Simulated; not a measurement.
According to DFT-PBE with PAW potentials, ZrS₂ in the CdI2 type structure (P-3m1) relaxes to a = 3.686 Å, c = 6.763 Å. Zr has 6 nearest neighbours from 2.57 Å (octahedral); S has 3 nearest neighbours from 2.57 Å (trigonal pyramidal). Against the elements it lies at -1.57 eV/atom, with no fitted shifts.

It is gapped at this level: 1.14 eV (indirect). The valence maximum lies at Γ and the conduction minimum at L (3 equivalent valleys). The electron mass is 0.30, 1.5, 3.5 mₑ (principal values).

Measured, for comparison: gap (eV) 1.70 [fundamental, indirect; temperature not stated; as given in Miłosz Rybak, Tomasz Woźniak, Magdalena Birowska et al., Nanomaterials (2022), arXiv:2210.12074] against 1.14 (no spin–orbit coupling); a (Å) 3.662 [temperature not stated; as given in Torbjörn Björkman, The Journal of Chemical Physics (2014), arXiv:1406.2436] against 3.686; c (Å) 5.805 [temperature not stated; as given in Torbjörn Björkman, The Journal of Chemical Physics (2014), arXiv:1406.2436] against 6.763 (so far off that another phase or state, or a fault of the measured value, is possible). The calculation is for a static lattice.

Symmetry was held in the PBE relaxation. The run is not spin-polarised. The volume lies over 15 % above that of the usual cell of this phase: another minimum, or an error of the functional. A crystal of weakly bound layers computed without a dispersion correction: the cell and the soft elastic constants depend strongly on that. The references are the lowest solids computed at this level, not always the standard phases. Spin–orbit coupling is left out wherever it is not named.

Potentials: the later of the program's two PAW sets.
